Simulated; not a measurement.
**CH2Li (doublet): from Hartree-Fock to the top rungs at distance C1–H3 = 2.447 Å, 6-31G**

How much of the correlation energy of CH2Li (doublet) does each wave-function method recover here?

Program: an electronic-structure code, Gaussian basis. Level of theory: 6-31G, core rule «outside noble gas», up to 2 orbitals frozen. These are calculated values, not measurements.

The runs, in order: UHF; CCSD(T) on ROHF; CCSD(T) on UHF; BCCD(T) on ROHF; CISD; CCSDT(Q) on ROHF; CCSDT(Q) on UHF; CCSDTQ on ROHF; CASSCF and MRCISD+Q, 3 electrons in 3 orbitals; CASSCF and NEVPT2, 3 electrons in 3 orbitals; Full CI.

40 further runs of the same task are left out: 22 for a known fault of the program, 17 that didn't finish, 1 set aside as unsound or not needed.

### 1 The geometry

The geometry derives from a PBE0/def2-TZVP stationary point (not a proven minimum). One bond is set to the value named and the two fragments are kept rigid.

4 atoms, charge 0, spin multiplicity 2.

Atoms are counted from 1 here; the program's logs count them from 0.

Bond lengths: C1–Li2 1.909 Å, C1–H4 1.100 Å. Angles: Li2–C1–H4 127.2°.

Geometry (Å):

| atom | x (Å) | y (Å) | z (Å) |
| --- | --- | --- | --- |
| C1 | 0.0000 | -0.0516 | 0.5289 |
| Li2 | 0.0000 | -0.0516 | -1.3802 |
| H3 | 0.0000 | 1.8975 | 2.0083 |
| H4 | 0.0000 | -0.9277 | 1.1939 |

In the tables R marks a restricted open-shell determinant and U an unrestricted one; 'pair' is the active space of 3 electrons in 3 orbitals; energies count from the table's Hartree-Fock row.

### 2 UHF

Input file in.yaml:

```yaml
crystal:
  periodic: [false, false, false]
  atoms:
    - {symbol: C, position_ang: [0.000000, -0.051577, 0.528860]}
    - {symbol: Li, position_ang: [0.000000, -0.051577, -1.380155]}
    - {symbol: H, position_ang: [0.000000, 1.897517, 2.008333]}
    - {symbol: H, position_ang: [0.000000, -0.927737, 1.193915]}
basis:
  gaussian: {orbitals: 6-31G}
magnetization: {spin_polarized: true, initial_magnetization: 1}
hamiltonian: {xc: hf}
output: {orbitals: {seedname: orbitals}}
```

Launch:

```console
dft run in.yaml --threads 1 --pin off --events-out ev --progress --plain --max-ram 2393MiB
```

What it wrote:

```text
Functional definition: HF
  name "HF"
  cite "Fock, Z. Phys. 61, 126 (1930) doi:10.1007/BF01340294"
  parent pbe
  exchange = exact_x
  correlation = 0
317 factors; integrals over basis functions are off by at most 2.8e-4 eV
mean field evaluation 1: about -1256.2063 eV, gradient 9.9e0 eV
mean field evaluation 2: about -1256.2212 eV, gradient 9.9e0 eV
mean field evaluation 4: about -1257.2089 eV, gradient 2.1e0 eV
mean field evaluation 8: about -1257.1259 eV, gradient 1.9e-1 eV
mean field evaluation 16: about -1259.1202 eV, gradient 3.5e-4 eV
mean field evaluation 32: about -1256.1012 eV, gradient 3.4e0 eV
mean field evaluation 64: about -1258.3101 eV, gradient 1.3e0 eV
mean field evaluation 96: about -1257.1268 eV, gradient 5.3e-2 eV
mean field -1259.12017103 eV, -46.2718128230 hartree, gradient 1.0e-5 eV, S^2 1.668916; 6 other end points of the search recorded, 0 dependent functions left out
reference -1259.12017103 eV, -46.2718128230 hartree; 6, 5 occupied and 16, 17 virtual orbitals, 317 factors
Total energy: -1259.12017103 eV, -46.2718128230 hartree
```

It took 0.24 s on 1 thread of Arm Neoverse V1, shared host.

From the report: ⟨S²⟩ of the determinant 1.669 (pure doublet: 0.75). The determinant is far from a pure spin state, so its energy mixes those of several spin states (harmless only where they are near-degenerate, as at dissociation).

### 3 CCSD(T) on ROHF

Changes to in.yaml since step 2:

```diff
@@ -9,4 +9,3 @@
   gaussian: {orbitals: 6-31G}
-magnetization: {spin_polarized: true, initial_magnetization: 1}
-hamiltonian: {xc: hf}
-output: {orbitals: {seedname: orbitals}}
+magnetization: {spin_polarized: false, initial_magnetization: 1}
+correlation: {method: ccsd_t, electrons: outside_noble_gas}
```

Same command.

What it wrote, shortened:

```text
Functional definition: HF
  name "HF"
  cite "Fock, Z. Phys. 61, 126 (1930) doi:10.1007/BF01340294"
  parent pbe
[...]
317 factors; integrals over basis functions are off by at most 2.8e-4 eV
[...]
mean field -1257.09328117 eV, -46.1973259944 hartree, gradient 6.1e-6 eV, S^2 0.750000; 12 other end points of the search recorded, 0 dependent functions left out
[...]
determinant -1257.09328117 eV, -46.1973259944 hartree, with singles and doubles -1261.06201740 eV, -46.3431743608 hartree
determinant -1256.98749572 eV, -46.1934384511 hartree, with singles and doubles -1259.52072787 eV, -46.2865330154 hartree
determinant -1256.61671904 eV, -46.1798126591 hartree, with singles and doubles -1259.12396715 eV, -46.2719523281 hartree
determinant -1254.00671314 eV, -46.0838967117 hartree, with singles and doubles -1258.30156385 eV, -46.2417295640 hartree
determinant -1256.48889407 eV, -46.1751151784 hartree, with singles and doubles -1261.11731884 eV, -46.3452066514 hartree
determinant -1256.48889407 eV, -46.1751151784 hartree, with singles and doubles -1261.15273053 eV, -46.3465080069 hartree
determinant -1257.09328117 eV, -46.1973259944 hartree, with singles and doubles -1261.13451429 eV, -46.3458385725 hartree
unrestricted determinant -1259.12017103 eV, -46.2718128230 hartree, S^2 1.6689
2 core orbitals not correlated: weight in the atoms' cores, before any rotation towards them, 1.000 or more for the frozen orbitals, at most 0.000 for the correlated occupied ones
reference -1257.09328117 eV, -46.1973259944 hartree; 4, 3 occupied and 16, 17 virtual orbitals, 317 factors
second order -2.59198607 eV of doubles, -0.02763457 eV of singles
cycle   1  -4.04123319 eV  change   -7.0e-8 eV  update   2.3e-6
perturbative correction -0.24794755 eV, -0.0091119042 hartree
Total energy: -1261.38246191 eV, -46.3549504793 hartree
```

Run time: 1 s. Hardware: 1 thread of Arm Neoverse V1, shared host.

From the report: correlation -4.2892 eV; T1 0.121; largest double amplitude 0.17.

### 4 CCSD(T) on UHF

Changes to in.yaml since step 3:

```diff
@@ -9,3 +9,3 @@
   gaussian: {orbitals: 6-31G}
-magnetization: {spin_polarized: false, initial_magnetization: 1}
+magnetization: {spin_polarized: true, initial_magnetization: 1}
 correlation: {method: ccsd_t, electrons: outside_noble_gas}
```

Same command.

What it wrote, shortened:

```text
Functional definition: HF
  name "HF"
  cite "Fock, Z. Phys. 61, 126 (1930) doi:10.1007/BF01340294"
  parent pbe
[...]
317 factors; integrals over basis functions are off by at most 2.8e-4 eV
[...]
mean field -1259.12017103 eV, -46.2718128230 hartree, gradient 4.0e-6 eV, S^2 1.668916; 17 other end points of the search recorded, 0 dependent functions left out
determinant -1259.12017103 eV, -46.2718128230 hartree, with singles and doubles -1261.13614104 eV, -46.3458983544 hartree
determinant -1258.35304357 eV, -46.2436214087 hartree, with singles and doubles -1260.75861222 eV, -46.3320244261 hartree
determinant -1257.90809005 eV, -46.2272696687 hartree, with singles and doubles -1260.15111173 eV, -46.3096991951 hartree
determinant -1257.02620733 eV, -46.1948610764 hartree, with singles and doubles -1259.52290392 eV, -46.2866129838 hartree
[...]
determinant -1255.98224640 eV, -46.1564962197 hartree, with singles and doubles -1257.87235230 eV, -46.2259563307 hartree
determinant -1259.12017103 eV, -46.2718128230 hartree, with singles and doubles -1261.21756397 eV, -46.3488905920 hartree
determinant -1258.35304357 eV, -46.2436214087 hartree, with singles and doubles -1261.05168547 eV, -46.3427946694 hartree
determinant -1257.12702787 eV, -46.1985661629 hartree, with singles and doubles -1261.02395129 eV, -46.3417754572 hartree
2 core orbitals not correlated: weight in the atoms' cores, before any rotation towards them, 1.000 or more for the frozen orbitals, at most 0.000 for the correlated occupied ones
reference -1259.12017103 eV, -46.2718128230 hartree; 4, 3 occupied and 16, 17 virtual orbitals, 317 factors
second order -1.56708746 eV of doubles, -0.00000000 eV of singles
cycle   1  -2.09738978 eV  change    3.2e-6 eV  update   5.1e-6
[...]
cycle   8  -2.09736249 eV  change    1.8e-6 eV  update   1.0e-6
perturbative correction -0.07248737 eV, -0.0026638616 hartree
Total energy: -1261.29002089 eV, -46.3515533345 hartree
```

Run time: 1.4 s. Hardware: 1 thread of Arm Neoverse V1, shared host.

From the report: ⟨S²⟩ of the determinant 1.669 (pure doublet: 0.75); correlation -2.1698 eV; T1 0.051; largest double amplitude 0.14. The determinant is far from a pure spin state, so its energy mixes those of several spin states (harmless only where they are near-degenerate, as at dissociation).

### 5 BCCD(T) on ROHF

Changes to in.yaml since step 4:

```diff
@@ -9,3 +9,3 @@
   gaussian: {orbitals: 6-31G}
-magnetization: {spin_polarized: true, initial_magnetization: 1}
-correlation: {method: ccsd_t, electrons: outside_noble_gas}
+magnetization: {spin_polarized: false, initial_magnetization: 1}
+correlation: {method: bccd_t, electrons: outside_noble_gas}
```

Same command.

What it wrote, shortened:

```text
Functional definition: HF
  name "HF"
  cite "Fock, Z. Phys. 61, 126 (1930) doi:10.1007/BF01340294"
  parent pbe
[...]
317 factors; integrals over basis functions are off by at most 2.8e-4 eV
[...]
mean field -1257.09328117 eV, -46.1973259944 hartree, gradient 6.1e-6 eV, S^2 0.750000; 12 other end points of the search recorded, 0 dependent functions left out
[...]
determinant -1257.09328117 eV, -46.1973259944 hartree, with singles and doubles -1261.06201740 eV, -46.3431743608 hartree
determinant -1256.98749572 eV, -46.1934384511 hartree, with singles and doubles -1259.52072787 eV, -46.2865330154 hartree
determinant -1256.61671904 eV, -46.1798126591 hartree, with singles and doubles -1259.12396715 eV, -46.2719523281 hartree
determinant -1254.00671314 eV, -46.0838967117 hartree, with singles and doubles -1258.30156385 eV, -46.2417295640 hartree
determinant -1256.48889407 eV, -46.1751151784 hartree, with singles and doubles -1261.11731884 eV, -46.3452066514 hartree
determinant -1256.48889407 eV, -46.1751151784 hartree, with singles and doubles -1261.15273053 eV, -46.3465080069 hartree
determinant -1257.09328117 eV, -46.1973259944 hartree, with singles and doubles -1261.13451429 eV, -46.3458385725 hartree
unrestricted determinant -1259.12017103 eV, -46.2718128230 hartree, S^2 1.6689
2 core orbitals not correlated: weight in the atoms' cores, before any rotation towards them, 1.000 or more for the frozen orbitals, at most 0.000 for the correlated occupied ones
reference -1257.09328117 eV, -46.1973259944 hartree; 4, 3 occupied and 16, 17 virtual orbitals, 317 factors
second order -2.59198607 eV of doubles, -0.02763457 eV of singles
cycle   1  -4.09059986 eV  change   -4.9e-2 eV  update   1.0e-1
[...]
cycle  23  -4.10707406 eV  change   -1.3e-6 eV  update   2.3e-6
perturbative correction -0.09685785 eV, -0.0035594602 hartree
Total energy: -1261.29721307 eV, -46.3518176424 hartree
```

It took 1.2 s on 1 thread of Arm Neoverse V1, shared host.

From the report: correlation -4.2039 eV; largest double amplitude 0.13.

### 6 CISD

Changes to in.yaml since step 5:

```diff
@@ -10,2 +10,2 @@
 magnetization: {spin_polarized: false, initial_magnetization: 1}
-correlation: {method: bccd_t, electrons: outside_noble_gas}
+correlation: {active_space: {ras: {orbitals: [3, 1, 16], electrons: 7, max_holes: 2, max_particles: 2}, fixed_orbitals: true}}
```

Launched as before.

What it wrote:

```text
Functional definition: HF
  name "HF"
  cite "Fock, Z. Phys. 61, 126 (1930) doi:10.1007/BF01340294"
  parent pbe
  exchange = exact_x
  correlation = 0
317 factors; integrals over basis functions are off by at most 2.8e-4 eV
mean field evaluation 1: about -1256.2009 eV, gradient 1.3e1 eV
mean field evaluation 2: about -1256.2160 eV, gradient 1.3e1 eV
mean field evaluation 4: about -1257.0403 eV, gradient 2.4e0 eV
mean field evaluation 8: about -1257.0933 eV, gradient 2.4e-3 eV
mean field evaluation 16: about -1256.9891 eV, gradient 1.3e-1 eV
mean field evaluation 32: about -1255.1321 eV, gradient 1.8e1 eV
mean field evaluation 64: about -1257.0895 eV, gradient 4.7e-1 eV
mean field evaluation 96: about -1256.6944 eV, gradient 8.2e0 eV
mean field -1257.09328117 eV, -46.1973259944 hartree, gradient 6.1e-6 eV, S^2 0.750000; 11 other end points of the search recorded, 0 dependent functions left out
reference -1257.09328117 eV, -46.1973259944 hartree; 6, 5 occupied and 16, 17 virtual orbitals, 317 factors
state -1260.72584919 eV, -46.3308204070 hartree
Total energy: -1260.72584919 eV, -46.3308204070 hartree
```

It took 0.48 s on 1 thread of Arm Neoverse V1, shared host.

From the report: 3,859 determinants.

### 7 CCSDT(Q) on ROHF

Changes to in.yaml since step 6:

```diff
@@ -10,2 +10,2 @@
 magnetization: {spin_polarized: false, initial_magnetization: 1}
-correlation: {active_space: {ras: {orbitals: [3, 1, 16], electrons: 7, max_holes: 2, max_particles: 2}, fixed_orbitals: true}}
+correlation: {method: ccsdt_q, electrons: outside_noble_gas}
```

Launched as before.

What it wrote, shortened:

```text
Functional definition: HF
  name "HF"
  cite "Fock, Z. Phys. 61, 126 (1930) doi:10.1007/BF01340294"
  parent pbe
[...]
499 factors; integrals over basis functions are off by at most 1.6e-7 eV
[...]
mean field -1257.09328951 eV, -46.1973263012 hartree, gradient 6.1e-6 eV, S^2 0.750000; 12 other end points of the search recorded, 0 dependent functions left out
[...]
determinant -1257.09328951 eV, -46.1973263012 hartree, with singles and doubles -1261.06201106 eV, -46.3431741280 hartree
determinant -1256.98754988 eV, -46.1934404413 hartree, with singles and doubles -1259.52078173 eV, -46.2865349947 hartree
determinant -1256.61676625 eV, -46.1798143942 hartree, with singles and doubles -1259.12401530 eV, -46.2719540974 hartree
determinant -1254.00670115 eV, -46.0838962708 hartree, with singles and doubles -1258.30156432 eV, -46.2417295812 hartree
determinant -1256.48890418 eV, -46.1751155500 hartree, with singles and doubles -1261.11731599 eV, -46.3452065466 hartree
determinant -1256.48890418 eV, -46.1751155500 hartree, with singles and doubles -1261.15272786 eV, -46.3465079088 hartree
determinant -1257.09328951 eV, -46.1973263012 hartree, with singles and doubles -1261.13450701 eV, -46.3458383051 hartree
unrestricted determinant -1259.12018999 eV, -46.2718135199 hartree, S^2 1.6689
2 core orbitals not correlated: weight in the atoms' cores, before any rotation towards them, 1.000 or more for the frozen orbitals, at most 0.000 for the correlated occupied ones
reference -1257.09328951 eV, -46.1973263012 hartree; 4, 3 occupied and 16, 17 virtual orbitals, 499 factors
second order -2.59203112 eV of doubles, -0.02763371 eV of singles
cycle   1  -3.09527599 eV  change   -4.7e-1 eV  update   1.6e-1
[...]
cycle  36  -4.26652675 eV  change    1.6e-7 eV  update   2.9e-7
perturbative correction -0.00635055 eV, -0.0002333785 hartree
Total energy: -1261.36616681 eV, -46.3543516457 hartree
```

It took 3.7 s on 1 thread of Arm Neoverse V1, shared host.

From the report: correlation -4.2729 eV; T1 0.098; largest double amplitude 0.20.

(Part 1 of 2 ends here.)
